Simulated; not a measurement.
# BH₄ (doublet): SPW92, PBE, r2SCAN, PBE0, B3LYP over a scan of the distance B1–H5, cc-pVTZ

How well do these functionals follow the top wave-function level for BH₄ (doublet) over a scan of the distance B1–H5?

Program: an electronic-structure code, Gaussian basis. Level of theory: cc-pVTZ, all electrons in the functionals. These are calculated values, not measurements.

The runs, in order: SPW92, PBE, r2SCAN, PBE0, B3LYP, at 1.081 Å; 1.220 Å; 1.349 Å; 1.692 Å; 2.286 Å; 3.318 Å.

4 further runs of the same task are left out: 4 for a known fault of the program. Runs told in other sessions of the task aren't counted.

### 1 The system

The geometry derives from a PBE0/def2-TZVP stationary point (not a proven minimum). One bond is set to the value named and the two fragments are kept rigid.

5 atoms, charge 0, spin multiplicity 2.

Atoms are counted from 1 here; the program's logs count them from 0.

Bond lengths: B1–H2 1.220 Å, B1–H3 1.220 Å, B1–H4 1.220 Å, B1–H5 1.220 Å. Angles: H2–B1–H3 96.8°, H2–B1–H4 96.8°, H2–B1–H5 139.9°, H3–B1–H4 139.9°, H3–B1–H5 96.8°, H4–B1–H5 96.8°.

No dispersion term is added. B3LYP takes the VWN-RPA correlation.

The geometry shown and the zero of energy belong to the point 1.220 Å. The yardstick, UCCSDT(Q), and other wave-function levels (R restricted, U unrestricted, valence and pair active spaces) come from earlier runs.

### 2 SPW92, 1.081 Å

Input file in.yaml:

```yaml
crystal:
  periodic: [false, false, false]
  atoms:
    - {symbol: B, position_ang: [0.003276, -0.006308, -0.006248]}
    - {symbol: H, position_ang: [0.417961, 0.806187, 0.804405]}
    - {symbol: H, position_ang: [-0.421051, -0.814002, 0.804213]}
    - {symbol: H, position_ang: [-0.409536, 0.802338, -0.821691]}
    - {symbol: H, position_ang: [0.377488, -0.726865, -0.719916]}
basis:
  gaussian: {orbitals: cc-pVTZ}
magnetization: {spin_polarized: true, initial_magnetization: 1}
hamiltonian: {xc: {name: SPW92}}
```

Run with:

```console
$ dft run in.yaml --threads 2 --pin off --events-out ev --progress --plain --max-ram 24576MiB --backend cuda --devices 0, --max-vram 18GiB
```

Log:

```text
Functional definition: SPW92
  name "SPW92"
  cite "Dirac, Proc. Camb. Phil. Soc. 26, 376 (1930) doi:10.1017/S0305004100016108"
  cite "Slater, Phys. Rev. 81, 385 (1951) doi:10.1103/PhysRev.81.385"
  cite "Perdew & Wang, Phys. Rev. B 45, 13244 (1992) doi:10.1103/PhysRevB.45.13244"
  exchange = slater_x
  correlation = pw_c
452 factors; their error is unknown
mean field evaluation 1: about -725.5573 eV, gradient 2.4e1 eV
mean field evaluation 2: about -724.8956 eV, gradient 2.5e1 eV
mean field evaluation 4: about -729.1437 eV, gradient 1.1e0 eV
mean field evaluation 8: about -729.1463 eV, gradient 1.2e-2 eV
mean field -729.14626696 eV, -26.7956310777 hartree, gradient 1.2e-5 eV, S^2 0.751078; 0 other end points of the search recorded, 0 dependent functions left out
reference -729.14629766 eV, -26.7956322060 hartree; 5, 4 occupied and 81, 82 virtual orbitals, 452 factors
Total energy: -729.14629766 eV, -26.7956322060 hartree
```

It took 7 s on 1 × H100 (card shared with other runs) with 2 threads of AMD EPYC 7R13, shared host; peak host memory 0.72 GiB.

From the report: ⟨S²⟩ of the determinant 0.751 (pure doublet: 0.75).

### 3 SPW92, 1.220 Å

Input file in.yaml:

```yaml
crystal:
  periodic: [false, false, false]
  atoms:
    - {symbol: B, position_ang: [0.000000, 0.000000, 0.000000]}
    - {symbol: H, position_ang: [0.414685, 0.812495, 0.810653]}
    - {symbol: H, position_ang: [-0.424327, -0.807694, 0.810461]}
    - {symbol: H, position_ang: [-0.412812, 0.808646, -0.815443]}
    - {symbol: H, position_ang: [0.422454, -0.813448, -0.805671]}
basis:
  gaussian: {orbitals: cc-pVTZ}
magnetization: {spin_polarized: true, initial_magnetization: 1}
hamiltonian: {xc: {name: SPW92}}
```

Same command.

Log (excerpt; [...] marks lines left out):

```text
Functional definition: SPW92
  name "SPW92"
  cite "Dirac, Proc. Camb. Phil. Soc. 26, 376 (1930) doi:10.1017/S0305004100016108"
  cite "Slater, Phys. Rev. 81, 385 (1951) doi:10.1103/PhysRev.81.385"
  cite "Perdew & Wang, Phys. Rev. B 45, 13244 (1992) doi:10.1103/PhysRevB.45.13244"
[...]
452 factors; their error is unknown
[...]
mean field -729.40786439 eV, -26.8052446060 hartree, gradient 2.1e-5 eV, S^2 0.751071; 0 other end points of the search recorded, 0 dependent functions left out
reference -729.40789521 eV, -26.8052457386 hartree; 5, 4 occupied and 81, 82 virtual orbitals, 452 factors
Total energy: -729.40789521 eV, -26.8052457386 hartree
```

Wall time 1.3 s (1 × H100 (card shared with other runs) with 2 threads of AMD EPYC 7R13, shared host); peak host memory 0.73 GiB.

From the report: ⟨S²⟩ of the determinant 0.751 (pure doublet: 0.75).

### 4 SPW92, 1.349 Å

Input file in.yaml:

```yaml
crystal:
  periodic: [false, false, false]
  atoms:
    - {symbol: B, position_ang: [-0.003024, 0.005823, 0.005767]}
    - {symbol: H, position_ang: [0.411661, 0.818318, 0.816420]}
    - {symbol: H, position_ang: [-0.427351, -0.801871, 0.816228]}
    - {symbol: H, position_ang: [-0.415836, 0.814469, -0.809676]}
    - {symbol: H, position_ang: [0.463963, -0.893374, -0.884833]}
basis:
  gaussian: {orbitals: cc-pVTZ}
magnetization: {spin_polarized: true, initial_magnetization: 1}
hamiltonian: {xc: {name: SPW92}}
```

Launched as before.

Log (excerpt; [...] marks lines left out):

```text
Functional definition: SPW92
  name "SPW92"
  cite "Dirac, Proc. Camb. Phil. Soc. 26, 376 (1930) doi:10.1017/S0305004100016108"
  cite "Slater, Phys. Rev. 81, 385 (1951) doi:10.1103/PhysRev.81.385"
  cite "Perdew & Wang, Phys. Rev. B 45, 13244 (1992) doi:10.1103/PhysRevB.45.13244"
[...]
452 factors; their error is unknown
[...]
mean field -729.29177884 eV, -26.8009785406 hartree, gradient 1.9e-5 eV, S^2 0.751124; 0 other end points of the search recorded, 0 dependent functions left out
reference -729.29180965 eV, -26.8009796728 hartree; 5, 4 occupied and 81, 82 virtual orbitals, 452 factors
Total energy: -729.29180965 eV, -26.8009796728 hartree
```

It took 5.5 s on 1 × H100 (card shared with other runs) with 2 threads of AMD EPYC 7R13, shared host; peak host memory 0.73 GiB.

From the report: ⟨S²⟩ of the determinant 0.751 (pure doublet: 0.75).

From 1.220 Å: +0.116 eV.

### 5 SPW92, 1.692 Å

Input file in.yaml:

```yaml
crystal:
  periodic: [false, false, false]
  atoms:
    - {symbol: B, position_ang: [-0.011087, 0.021349, 0.021145]}
    - {symbol: H, position_ang: [0.403598, 0.833844, 0.831798]}
    - {symbol: H, position_ang: [-0.435414, -0.786345, 0.831606]}
    - {symbol: H, position_ang: [-0.423899, 0.829995, -0.794298]}
    - {symbol: H, position_ang: [0.574637, -1.106480, -1.095902]}
basis:
  gaussian: {orbitals: cc-pVTZ}
magnetization: {spin_polarized: true, initial_magnetization: 1}
hamiltonian: {xc: {name: SPW92}}
```

The command is unchanged.

Log (excerpt; [...] marks lines left out):

```text
Functional definition: SPW92
  name "SPW92"
  cite "Dirac, Proc. Camb. Phil. Soc. 26, 376 (1930) doi:10.1017/S0305004100016108"
  cite "Slater, Phys. Rev. 81, 385 (1951) doi:10.1103/PhysRev.81.385"
  cite "Perdew & Wang, Phys. Rev. B 45, 13244 (1992) doi:10.1103/PhysRevB.45.13244"
[...]
452 factors; their error is unknown
[...]
mean field -728.43335788 eV, -26.7694321524 hartree, gradient 4.6e-5 eV, S^2 0.752936; 0 other end points of the search recorded, 0 dependent functions left out
reference -728.43338880 eV, -26.7694332884 hartree; 5, 4 occupied and 81, 82 virtual orbitals, 452 factors
Total energy: -728.43338880 eV, -26.7694332884 hartree
```

It took 2.3 s on 1 × H100 (card shared with other runs) with 2 threads of AMD EPYC 7R13, shared host; peak host memory 0.74 GiB.

From the report: ⟨S²⟩ of the determinant 0.753 (pure doublet: 0.75).

From 1.220 Å: +0.975 eV.

### 6 SPW92, 2.286 Å

Input file in.yaml:

```yaml
crystal:
  periodic: [false, false, false]
  atoms:
    - {symbol: B, position_ang: [-0.025051, 0.048236, 0.047775]}
    - {symbol: H, position_ang: [0.389634, 0.860732, 0.858428]}
    - {symbol: H, position_ang: [-0.449378, -0.759457, 0.858236]}
    - {symbol: H, position_ang: [-0.437863, 0.856883, -0.767668]}
    - {symbol: H, position_ang: [0.766299, -1.475533, -1.461426]}
basis:
  gaussian: {orbitals: cc-pVTZ}
magnetization: {spin_polarized: true, initial_magnetization: 1}
hamiltonian: {xc: {name: SPW92}}
```

The command is unchanged.

Log (excerpt; [...] marks lines left out):

```text
Functional definition: SPW92
  name "SPW92"
  cite "Dirac, Proc. Camb. Phil. Soc. 26, 376 (1930) doi:10.1017/S0305004100016108"
  cite "Slater, Phys. Rev. 81, 385 (1951) doi:10.1103/PhysRev.81.385"
  cite "Perdew & Wang, Phys. Rev. B 45, 13244 (1992) doi:10.1103/PhysRevB.45.13244"
[...]
452 factors; their error is unknown
[...]
mean field -727.28372723 eV, -26.7271840052 hartree, gradient 3.4e-5 eV, S^2 0.759994; 1 other end points of the search recorded, 0 dependent functions left out
reference -727.28375811 eV, -26.7271851399 hartree; 5, 4 occupied and 81, 82 virtual orbitals, 452 factors
Total energy: -727.28375811 eV, -26.7271851399 hartree
```

Wall time 3.7 s (1 × H100 (card shared with other runs) with 2 threads of AMD EPYC 7R13, shared host); peak host memory 0.73 GiB.

From the report: ⟨S²⟩ of the determinant 0.760 (pure doublet: 0.75).

From 1.220 Å: +2.124 eV.

### 7 SPW92, 3.318 Å

Input file in.yaml:

```yaml
crystal:
  periodic: [false, false, false]
  atoms:
    - {symbol: B, position_ang: [-0.049311, 0.094950, 0.094042]}
    - {symbol: H, position_ang: [0.365374, 0.907445, 0.904695]}
    - {symbol: H, position_ang: [-0.473638, -0.712744, 0.904503]}
    - {symbol: H, position_ang: [-0.462123, 0.903596, -0.721401]}
    - {symbol: H, position_ang: [1.099289, -2.116715, -2.096478]}
basis:
  gaussian: {orbitals: cc-pVTZ}
magnetization: {spin_polarized: true, initial_magnetization: 1}
hamiltonian: {xc: {name: SPW92}}
```

Same command.

Log (excerpt; [...] marks lines left out):

```text
Functional definition: SPW92
  name "SPW92"
  cite "Dirac, Proc. Camb. Phil. Soc. 26, 376 (1930) doi:10.1017/S0305004100016108"
  cite "Slater, Phys. Rev. 81, 385 (1951) doi:10.1103/PhysRev.81.385"
  cite "Perdew & Wang, Phys. Rev. B 45, 13244 (1992) doi:10.1103/PhysRevB.45.13244"
[...]
452 factors; their error is unknown
[...]
mean field -726.88536680 eV, -26.7125445293 hartree, gradient 1.9e-5 eV, S^2 0.750129; 0 other end points of the search recorded, 0 dependent functions left out
reference -726.88539924 eV, -26.7125457216 hartree; 5, 4 occupied and 81, 82 virtual orbitals, 452 factors
Total energy: -726.88539924 eV, -26.7125457216 hartree
```

Run time: 5.5 s. Hardware: 1 × H100 (card shared with other runs) with 2 threads of AMD EPYC 7R13, shared host; peak host memory 0.73 GiB.

From the report: ⟨S²⟩ of the determinant 0.750 (pure doublet: 0.75).

From 1.220 Å: +2.522 eV.

### 8 PBE, 1.081 Å

Input file in.yaml:

```yaml
crystal:
  periodic: [false, false, false]
  atoms:
    - {symbol: B, position_ang: [0.003276, -0.006308, -0.006248]}
    - {symbol: H, position_ang: [0.417961, 0.806187, 0.804405]}
    - {symbol: H, position_ang: [-0.421051, -0.814002, 0.804213]}
    - {symbol: H, position_ang: [-0.409536, 0.802338, -0.821691]}
    - {symbol: H, position_ang: [0.377488, -0.726865, -0.719916]}
basis:
  gaussian: {orbitals: cc-pVTZ}
magnetization: {spin_polarized: true, initial_magnetization: 1}
hamiltonian: {xc: {name: PBE}}
output: {orbitals: {seedname: orbitals}}
```

The command is unchanged.

Log (excerpt; [...] marks lines left out):

```text
Functional definition: PBE
  name "PBE"
  cite "Perdew, Burke & Ernzerhof, Phys. Rev. Lett. 77, 3865 (1996) doi:10.1103/PhysRevLett.77.3865"
  parent pbe
[...]
452 factors; their error is unknown
[...]
mean field -736.88360916 eV, -27.0799731588 hartree, gradient 2.0e-5 eV, S^2 0.752379; 0 other end points of the search recorded, 0 dependent functions left out
reference -736.88364315 eV, -27.0799744083 hartree; 5, 4 occupied and 81, 82 virtual orbitals, 452 factors
Total energy: -736.88364315 eV, -27.0799744083 hartree
```

It took 1.7 s on 1 × H100 (card shared with other runs) with 2 threads of AMD EPYC 7R13, shared host; peak host memory 0.74 GiB.

From the report: ⟨S²⟩ of the determinant 0.752 (pure doublet: 0.75).

### 9 PBE, 1.220 Å

Input file in.yaml:

```yaml
crystal:
  periodic: [false, false, false]
  atoms:
    - {symbol: B, position_ang: [0.000000, 0.000000, 0.000000]}
    - {symbol: H, position_ang: [0.414685, 0.812495, 0.810653]}
    - {symbol: H, position_ang: [-0.424327, -0.807694, 0.810461]}
    - {symbol: H, position_ang: [-0.412812, 0.808646, -0.815443]}
    - {symbol: H, position_ang: [0.422454, -0.813448, -0.805671]}
basis:
  gaussian: {orbitals: cc-pVTZ}
magnetization: {spin_polarized: true, initial_magnetization: 1}
hamiltonian: {xc: {name: PBE}}
output: {orbitals: {seedname: orbitals}}
```

Same command.

Log (excerpt; [...] marks lines left out):

```text
Functional definition: PBE
  name "PBE"
  cite "Perdew, Burke & Ernzerhof, Phys. Rev. Lett. 77, 3865 (1996) doi:10.1103/PhysRevLett.77.3865"
  parent pbe
[...]
452 factors; their error is unknown
[...]
mean field -737.14392441 eV, -27.0895395680 hartree, gradient 4.0e-6 eV, S^2 0.752397; 0 other end points of the search recorded, 0 dependent functions left out
reference -737.14395845 eV, -27.0895408190 hartree; 5, 4 occupied and 81, 82 virtual orbitals, 452 factors
Total energy: -737.14395845 eV, -27.0895408190 hartree
```

It took 3.5 s on 1 × H100 (card shared with other runs) with 2 threads of AMD EPYC 7R13, shared host; peak host memory 0.74 GiB.

From the report: ⟨S²⟩ of the determinant 0.752 (pure doublet: 0.75).

### 10 PBE, 1.349 Å

Input file in.yaml:

```yaml
crystal:
  periodic: [false, false, false]
  atoms:
    - {symbol: B, position_ang: [-0.003024, 0.005823, 0.005767]}
    - {symbol: H, position_ang: [0.411661, 0.818318, 0.816420]}
    - {symbol: H, position_ang: [-0.427351, -0.801871, 0.816228]}
    - {symbol: H, position_ang: [-0.415836, 0.814469, -0.809676]}
    - {symbol: H, position_ang: [0.463963, -0.893374, -0.884833]}
basis:
  gaussian: {orbitals: cc-pVTZ}
magnetization: {spin_polarized: true, initial_magnetization: 1}
hamiltonian: {xc: {name: PBE}}
output: {orbitals: {seedname: orbitals}}
```

Same command.

Log (excerpt; [...] marks lines left out):

```text
Functional definition: PBE
  name "PBE"
  cite "Perdew, Burke & Ernzerhof, Phys. Rev. Lett. 77, 3865 (1996) doi:10.1103/PhysRevLett.77.3865"
  parent pbe
[...]
452 factors; their error is unknown
[...]
mean field -737.02956161 eV, -27.0853368126 hartree, gradient 4.0e-5 eV, S^2 0.752588; 0 other end points of the search recorded, 0 dependent functions left out
reference -737.02959560 eV, -27.0853380618 hartree; 5, 4 occupied and 81, 82 virtual orbitals, 452 factors
Total energy: -737.02959560 eV, -27.0853380618 hartree
```

It took 7.5 s on 1 × H100 (card shared with other runs) with 2 threads of AMD EPYC 7R13, shared host; peak host memory 0.74 GiB.

From the report: ⟨S²⟩ of the determinant 0.753 (pure doublet: 0.75).

From 1.220 Å: +0.114 eV.

### 11 PBE, 1.692 Å

Input file in.yaml:

```yaml
crystal:
  periodic: [false, false, false]
  atoms:
    - {symbol: B, position_ang: [-0.011087, 0.021349, 0.021145]}
    - {symbol: H, position_ang: [0.403598, 0.833844, 0.831798]}
    - {symbol: H, position_ang: [-0.435414, -0.786345, 0.831606]}
    - {symbol: H, position_ang: [-0.423899, 0.829995, -0.794298]}
    - {symbol: H, position_ang: [0.574637, -1.106480, -1.095902]}
basis:
  gaussian: {orbitals: cc-pVTZ}
magnetization: {spin_polarized: true, initial_magnetization: 1}
hamiltonian: {xc: {name: PBE}}
output: {orbitals: {seedname: orbitals}}
```

Same command.

Log (excerpt; [...] marks lines left out):

```text
Functional definition: PBE
  name "PBE"
  cite "Perdew, Burke & Ernzerhof, Phys. Rev. Lett. 77, 3865 (1996) doi:10.1103/PhysRevLett.77.3865"
  parent pbe
[...]
452 factors; their error is unknown
[...]
mean field -736.19736118 eV, -27.0547540107 hartree, gradient 3.4e-5 eV, S^2 0.757104; 0 other end points of the search recorded, 0 dependent functions left out
reference -736.19739529 eV, -27.0547552645 hartree; 5, 4 occupied and 81, 82 virtual orbitals, 452 factors
Total energy: -736.19739529 eV, -27.0547552645 hartree
```

Run time: 3.5 s. Hardware: 1 × H100 (card shared with other runs) with 2 threads of AMD EPYC 7R13, shared host; peak host memory 0.74 GiB.

From the report: ⟨S²⟩ of the determinant 0.757 (pure doublet: 0.75).

From 1.220 Å: +0.947 eV.

### 12 PBE, 2.286 Å

Input file in.yaml:

```yaml
crystal:
  periodic: [false, false, false]
  atoms:
    - {symbol: B, position_ang: [-0.025051, 0.048236, 0.047775]}
    - {symbol: H, position_ang: [0.389634, 0.860732, 0.858428]}
    - {symbol: H, position_ang: [-0.449378, -0.759457, 0.858236]}
    - {symbol: H, position_ang: [-0.437863, 0.856883, -0.767668]}
    - {symbol: H, position_ang: [0.766299, -1.475533, -1.461426]}
basis:
  gaussian: {orbitals: cc-pVTZ}
magnetization: {spin_polarized: true, initial_magnetization: 1}
hamiltonian: {xc: {name: PBE}}
output: {orbitals: {seedname: orbitals}}
```

The command is unchanged.

Log (excerpt; [...] marks lines left out):

```text
Functional definition: PBE
  name "PBE"
  cite "Perdew, Burke & Ernzerhof, Phys. Rev. Lett. 77, 3865 (1996) doi:10.1103/PhysRevLett.77.3865"
  parent pbe
[...]
452 factors; their error is unknown
[...]
mean field -735.21256950 eV, -27.0185635843 hartree, gradient 2.4e-5 eV, S^2 0.766194; 0 other end points of the search recorded, 0 dependent functions left out
reference -735.21260452 eV, -27.0185648710 hartree; 5, 4 occupied and 81, 82 virtual orbitals, 452 factors
Total energy: -735.21260452 eV, -27.0185648710 hartree
```

Wall time 2.6 s (1 × H100 (card shared with other runs) with 2 threads of AMD EPYC 7R13, shared host); peak host memory 0.74 GiB.

From the report: ⟨S²⟩ of the determinant 0.766 (pure doublet: 0.75).

From 1.220 Å: +1.931 eV.

### 13 PBE, 3.318 Å

Input file in.yaml:

```yaml
crystal:
  periodic: [false, false, false]
  atoms:
    - {symbol: B, position_ang: [-0.049311, 0.094950, 0.094042]}
    - {symbol: H, position_ang: [0.365374, 0.907445, 0.904695]}
    - {symbol: H, position_ang: [-0.473638, -0.712744, 0.904503]}
    - {symbol: H, position_ang: [-0.462123, 0.903596, -0.721401]}
    - {symbol: H, position_ang: [1.099289, -2.116715, -2.096478]}
basis:
  gaussian: {orbitals: cc-pVTZ}
magnetization: {spin_polarized: true, initial_magnetization: 1}
hamiltonian: {xc: {name: PBE}}
output: {orbitals: {seedname: orbitals}}
```

The command is unchanged.

Log (excerpt; [...] marks lines left out):

```text
Functional definition: PBE
  name "PBE"
  cite "Perdew, Burke & Ernzerhof, Phys. Rev. Lett. 77, 3865 (1996) doi:10.1103/PhysRevLett.77.3865"
  parent pbe
[...]
452 factors; their error is unknown
[...]
mean field -735.00400026 eV, -27.0108988060 hartree, gradient 4.8e-5 eV, S^2 0.750145; 0 other end points of the search recorded, 0 dependent functions left out
reference -735.00403773 eV, -27.0109001830 hartree; 5, 4 occupied and 81, 82 virtual orbitals, 452 factors
Total energy: -735.00403773 eV, -27.0109001830 hartree
```

It took 8 s on 1 × H100 (card shared with other runs) with 2 threads of AMD EPYC 7R13, shared host; peak host memory 0.74 GiB.

From the report: ⟨S²⟩ of the determinant 0.750 (pure doublet: 0.75).

From 1.220 Å: +2.140 eV.

### 14 r2SCAN, 1.081 Å

Input file in.yaml:

```yaml
crystal:
  periodic: [false, false, false]
  atoms:
    - {symbol: B, position_ang: [0.003276, -0.006308, -0.006248]}
    - {symbol: H, position_ang: [0.417961, 0.806187, 0.804405]}
    - {symbol: H, position_ang: [-0.421051, -0.814002, 0.804213]}
    - {symbol: H, position_ang: [-0.409536, 0.802338, -0.821691]}
    - {symbol: H, position_ang: [0.377488, -0.726865, -0.719916]}
basis:
  gaussian: {orbitals: cc-pVTZ}
magnetization: {spin_polarized: true, initial_magnetization: 1}
hamiltonian: {xc: {name: r2SCAN}}
output: {forces: true}
```

Same command.

Log:

```text
Functional definition: r2SCAN
  name "r2SCAN"
  cite "Furness, Kaplan, Ning, Perdew & Sun, J. Phys. Chem. Lett. 11, 8208 (2020) doi:10.1021/acs.jpclett.0c02405"
  cite "Furness, Kaplan, Ning, Perdew & Sun, J. Phys. Chem. Lett. 11, 9248 (2020) doi:10.1021/acs.jpclett.0c03077"
  parent r2scan
  parameter k0 = 0.174
  parameter k1 = 0.065
  parameter a1 = 4.9479
  exchange = r2scan_x(k0 = k0, k1 = k1, a1 = a1)
  correlation = r2scan_c
452 factors; their error is unknown
mean field evaluation 1: about -735.3949 eV, gradient 2.0e1 eV
mean field evaluation 2: about -736.0253 eV, gradient 1.6e1 eV
mean field evaluation 4: about -737.7957 eV, gradient 6.6e-1 eV
mean field evaluation 8: about -737.7908 eV, gradient 1.3e-2 eV
mean field evaluation 16: about -737.7908 eV, gradient 3.3e-5 eV
mean field -737.79076947 eV, -27.1133106854 hartree, gradient 3.3e-5 eV, S^2 0.755611; 0 other end points of the search recorded, 0 dependent functions left out
the calculation of the forces begins
reference -737.79078104 eV, -27.1133111108 hartree; 5, 4 occupied and 81, 82 virtual orbitals, 452 factors
Total energy: -737.79078104 eV, -27.1133111108 hartree
Atom 0 at     0.003276    -0.006308    -0.006248 Å, force    -1.210760     2.476163     2.453023 eV/Å
Atom 1 at     0.417961     0.806187     0.804405 Å, force    -0.106491    -0.029171    -0.029753 eV/Å
Atom 2 at    -0.421051    -0.814002     0.804213 Å, force    -0.024517     0.093306     0.086695 eV/Å
Atom 3 at    -0.409536     0.802338    -0.821691 Å, force    -0.024559     0.087417     0.092618 eV/Å
Atom 4 at     0.377488    -0.726865    -0.719916 Å, force     1.366326    -2.627715    -2.602582 eV/Å
Dipole moment:    -0.000951    -0.001590    -0.001587 e Å
```

It took 3.9 s on 1 × H100 (card shared with other runs) with 2 threads of AMD EPYC 7R13, shared host; peak host memory 0.75 GiB.

From the report: ⟨S²⟩ of the determinant 0.756 (pure doublet: 0.75).

[end of part 1 of 3]
